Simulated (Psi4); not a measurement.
# C2H2 (acetylene): B3LYP/def2-TZVPPD

What is the vertical ionisation energy of C2H2 (acetylene) at B3LYP/def2-TZVPPD? 

The calculation is run with Psi4 1.11.

2 further runs of the same task are left out: 1 that didn't finish, 1 set aside as unsound or not needed.

**Measured values to compare with.**

From NIST CCCBDB, for the gas: vertical ionisation energy 11.49 eV.

How close the calculation comes is told below.

### 1 Starting point

The species is C2H2 (4 atoms), meant as a singlet with charge 0. As SMILES, `C#C`. Geometry: relaxed at PBE0-D4/def2-TZVP.

Bond lengths: C1–C2 1.197 Å, C1–H3 1.065 Å, C2–H4 1.065 Å. Angles: C1–C2–H4 180.0°, C2–C1–H3 180.0°.

### 2 Energy and forces at B3LYP/def2-TZVPPD

Input file input.in:

```
memory 1600 MB

molecule {
  0 1
  C      0.29385241    -1.02442053     0.37870112
  C     -0.29385241     1.02442053    -0.37870112
  H      0.81673963    -2.84687241     1.05238848
  H     -0.81673963     2.84687241    -1.05238848
  units au
  symmetry c1
  no_reorient
  no_com
}

set basis def2-TZVPPD
set puream true
set e_convergence 1e-09
set d_convergence 1e-08
set scf_type pk
set dft_radial_points 99
set dft_spherical_points 590

e_tot, wfn = gradient("b3lyp", return_wfn=True)
oeprop(wfn, "DIPOLE", "WIBERG_LOWDIN_INDICES", "MAYER_INDICES", title="B3LYP")
```

On the command line:

```bash
psi4 -n 1 input.in input.out
```

input.out:

```text
[...]
  Running in c1 symmetry.
[...]
  Nuclear repulsion =   24.845404823087957
[...]
  Multiplicity = 1
[...]
  Nalpha       = 7
  Nbeta        = 7
[...]
    Number of basis functions: 108
[...]
   @RKS iter   1:   -77.14483143226261   -4.20975e-01   6.05428e-03 DIIS/ADIIS
[...]
   @RKS iter   8:   -77.36574896361859   -4.12115e-12   2.36836e-09 DIIS
[...]
    Orbital Energies [Eh]
    ---------------------
    Doubly Occupied:
       1A    -10.184088     2A    -10.181439     3A     -0.759383
       4A     -0.572915     5A     -0.503974     6A     -0.301099
       7A     -0.301099
[...]
  @RKS Final Energy:   -77.36574896361859
   => Energetics <=
    Nuclear Repulsion Energy =             24.8454048230879572
    One-Electron Energy =                -152.1068579303589559
    Two-Electron Energy =                  59.2095389087029176
    DFT Exchange-Correlation Energy =      -9.3138347650504993
    Empirical Dispersion Energy =           0.0000000000000000
    VV10 Nonlocal Energy =                  0.0000000000000000
    Total Energy =                        -77.3657489636185858
[...]
  -Total Gradient:
     Atom            X                  Y                   Z
    ------   -----------------  -----------------  -----------------
       1       -0.000546674419     0.001893312831    -0.000699176682
       2        0.000546674451    -0.001893312939     0.000699176721
       3        0.000521266167    -0.001812460303     0.000669739734
       4       -0.000521266198     0.001812460411    -0.000669739773
[...]
 Multipole Moments:
 ------------------------------------------------------------------------------------
     Multipole            Electronic (a.u.)      Nuclear  (a.u.)        Total (a.u.)
 ------------------------------------------------------------------------------------
 L = 1.  Multiply by 2.5417464519 to convert [e a0] to [Debye]
 Dipole X            :         -0.0000000            0.0000000           -0.0000000
 Dipole Y            :          0.0000000            0.0000000            0.0000000
 Dipole Z            :         -0.0000000            0.0000000           -0.0000000
 Magnitude           :                                                    0.0000000
[...]
```

Wall time 24 s (1 thread of Intel Xeon Platinum 8259CL at 2.50GHz (Skylake/Cascade Lake), shared host); peak memory 0.57 GiB.

### 3 The doublet cation: the energy at UB3LYP/def2-TZVPPD

Input file calc.py:

```python
import psi4

psi4.set_memory(1600000000)
psi4.set_num_threads(1)
psi4.set_output_file('psi4.out', False)

molecule = psi4.geometry("""
1 2
C      0.29385241    -1.02442053     0.37870112
C     -0.29385241     1.02442053    -0.37870112
H      0.81673963    -2.84687241     1.05238848
H     -0.81673963     2.84687241    -1.05238848
units au
symmetry c1
no_reorient
no_com
""")

psi4.set_options({
    'basis': 'def2-TZVPPD',
    'reference': 'uks',
    'puream': True,
    'e_convergence': 1e-09,
    'd_convergence': 1e-08,
    'scf_type': 'pk',
    'dft_radial_points': 99,
    'dft_spherical_points': 590,
    'maxiter': 200,
})

result, w = psi4.energy("B3LYP", return_wfn=True)
psi4.oeprop(w, "DIPOLE", "QUADRUPOLE", "MULLIKEN_CHARGES", title="B3LYP")
print(f'B3LYP energy: {result:.10f} Eh')
for k, v in sorted(psi4.core.scalar_variables().items()):
    print(f'{k:45s} {v:18.10f}')
```

On the command line:

```bash
python calc.py
```

psi4.out (excerpt; [...] marks lines left out):

```text
[...]
  Running in c1 symmetry.
[...]
  Nuclear repulsion =   24.845404823087957
[...]
  Multiplicity = 2
[...]
  Nalpha       = 7
  Nbeta        = 6
[...]
    Number of basis functions: 108
[...]
   @UKS iter   1:   -76.89465868479198   -1.70803e-01   3.20942e-03 ADIIS/DIIS
[...]
   @UKS iter   8:   -76.94783204354212   -1.41256e-10   9.02631e-09 DIIS
[...]
   @S^2 Observed:                7.518761280E-01
[...]
  @UKS Final Energy:   -76.94783204354212
   => Energetics <=
    Nuclear Repulsion Energy =             24.8454048230879572
    One-Electron Energy =                -147.0947810209120235
    Two-Electron Energy =                  54.3781877467252386
    DFT Exchange-Correlation Energy =      -9.0766435924432880
    Empirical Dispersion Energy =           0.0000000000000000
    VV10 Nonlocal Energy =                  0.0000000000000000
    Total Energy =                        -76.9478320435421068
[...]
 Multipole Moments:
 ------------------------------------------------------------------------------------
     Multipole            Electronic (a.u.)      Nuclear  (a.u.)        Total (a.u.)
 ------------------------------------------------------------------------------------
 L = 1.  Multiply by 2.5417464519 to convert [e a0] to [Debye]
 Dipole X            :         -0.0000000            0.0000000           -0.0000000
 Dipole Y            :          0.0000000            0.0000000            0.0000000
 Dipole Z            :         -0.0000000            0.0000000           -0.0000000
 Magnitude           :                                                    0.0000000
 L = 2.  Multiply by 1.3450342976 to convert [e a0^2] to [Debye ang]
 Quadrupole XX       :        -10.0389616            2.3703181           -7.6686435
 Quadrupole XY       :          6.6092199           -8.2626483           -1.6534284
[...]
  Mulliken Charges: (a.u.)
   Center  Symbol    Alpha    Beta     Spin     Total
       1     C     3.12493  2.61099  0.51394  0.26408
       2     C     3.12493  2.61099  0.51394  0.26408
       3     H     0.37507  0.38901 -0.01394  0.23592
       4     H     0.37507  0.38901 -0.01394  0.23592
   Total alpha =  7.00000, Total beta =  6.00000, Total charge =  1.00000
```

Standard output:

```text
B3LYP energy: -76.9478320435 Eh
CURRENT ENERGY                                    -76.9478320435
CURRENT REFERENCE ENERGY                          -76.9478320435
DD SOLVATION ENERGY                                 0.0000000000
DFT FUNCTIONAL TOTAL ENERGY                       -76.9478320435
DFT TOTAL ENERGY                                  -76.9478320435
DFT VV10 ENERGY                                     0.0000000000
DFT XC ENERGY                                      -9.0766435924
GRID ELECTRONS ALPHA                                7.0000000007
GRID ELECTRONS BETA                                 6.0000000004
GRID ELECTRONS TOTAL                               13.0000000011
NUCLEAR REPULSION ENERGY                           24.8454048231
ONE-ELECTRON ENERGY                              -147.0947810209
PCM POLARIZATION ENERGY                             0.0000000000
PE ENERGY                                           0.0000000000
SCF ITERATION ENERGY                              -76.9478320435
SCF ITERATIONS                                      8.0000000000
SCF TOTAL ENERGY                                  -76.9478320435
TWO-ELECTRON ENERGY                                54.3781877467
XC GRID RADIAL POINTS                              99.0000000000
XC GRID SPHERICAL POINTS                          590.0000000000
XC GRID TOTAL POINTS                           226726.0000000000
```

Run time: 22 s. Hardware: 1 thread of Intel Xeon Platinum 8259CL at 2.50GHz (Skylake/Cascade Lake), shared host; peak memory 0.58 GiB.

### 4 What came out

At B3LYP/def2-TZVPPD:

| quantity | value |
| --- | --- |
| singlet C2H2: total energy | -77.36575 Eh |
| singlet C2H2: dipole moment | 0.00 D |
| singlet C2H2: HOMO energy | -8.19 eV |
| singlet C2H2: LUMO energy | 0.44 eV |
| singlet C2H2: HOMO–LUMO gap | 8.63 eV |
| singlet C2H2: largest force on an atom | 0.108 eV/Å |
| doublet cation: total energy | -76.94783 Eh |
| doublet cation: HOMO energy (highest over α and β) | -17.40 eV |
| doublet cation: LUMO energy (lowest over α and β) | -14.60 eV |
| doublet cation: ⟨S²⟩ | 0.752 |
| vertical ionisation energy (to the doublet cation) | 11.372 eV |

In words: Removing an electron at fixed nuclei costs 11.37 eV (262 kcal/mol). −ε(HOMO) before ionisation, 8.19 eV, is 3.18 eV below this ionisation energy. The measured vertical value is 11.49 eV (NIST CCCBDB): this level is 0.12 eV (1.0 %) too low.
